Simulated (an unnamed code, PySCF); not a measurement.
Molecule: thiooxirane, C2H4S, charge 0, multiplicity 1. SMILES: C1CS1
Structure (B3LYP-D3(BJ)/def2-TZVP (unnamed code) minimum search):
```xyz
7

C      0.0060    -0.7464    -0.7914
S     -0.0041     0.0076     0.8672
C      0.0015     0.7325    -0.8043
H     -0.9035    -1.2637    -1.0683
H      0.9212    -1.2581    -1.0598
H      0.9136     1.2450    -1.0816
H     -0.9112     1.2394    -1.0901
```
Charge 0, spin multiplicity 1.

PBE beside other levels, property by property. Correlated levels leave the core frozen unless marked. Open shells are spin-unrestricted. Spin-orbit coupling is left out. Non-relativistic. Basis-set limits of correlation are two-point, X^-3; Hartree-Fock from the larger set. [CCSD(T)-MP2]/basis is that difference in the basis named. Rows marked 298 K are enthalpies with B3LYP-D3(BJ) harmonic zero-point and thermal terms from PySCF. Enthalpies of formation rest on the atoms' values in the G2/97 table (older ones for B and Si), with no core term in the frozen-core levels. The coupled-cluster column (unnamed code) is a level with limits of its own: RI-MP2/CBS(cc-pV(T+d)Z,cc-pV(Q+d)Z)+[CCSD(T)-MP2]/cc-pV(T+d)Z.

```csv
property,PBE0/def2-TZVPD (unnamed code),RPA@PBE/cc-pV(Q+d)Z (unnamed code),"RI-MP2/CBS(cc-pV(T+d)Z,cc-pV(Q+d)Z) (unnamed code)",coupled cluster,measured
"C-H bond dissociation enthalpy, 298 K, to [CH]1CS1 + H atom (kcal/mol)",97.3,99.4,103.3,102.5,-
enthalpy of formation at 298 K by atomisation (kcal/mol),14.3,53.7,8.1,18.6,19.6
```

Measured values: G2/97 table in ASE (Curtiss et al.); they hold spin-orbit effects, which all levels lack, and core correlation, which the frozen-core levels lack. This is an older compilation, not checked against later work.

Problem. What does PBE/def2-TZVPD (unnamed code) give for each property, and on which side of the measured value, or else of coupled cluster, does it fall?

Solution. 
- C-H bond dissociation enthalpy, 298 K, to [CH]1CS1 + H atom: PBE lies 6.9 kcal/mol below coupled cluster; PBE gives 95.6 kcal/mol.
- enthalpy of formation at 298 K by atomisation: PBE lies 15.5 kcal/mol below the measured value; PBE gives 4.1 kcal/mol.
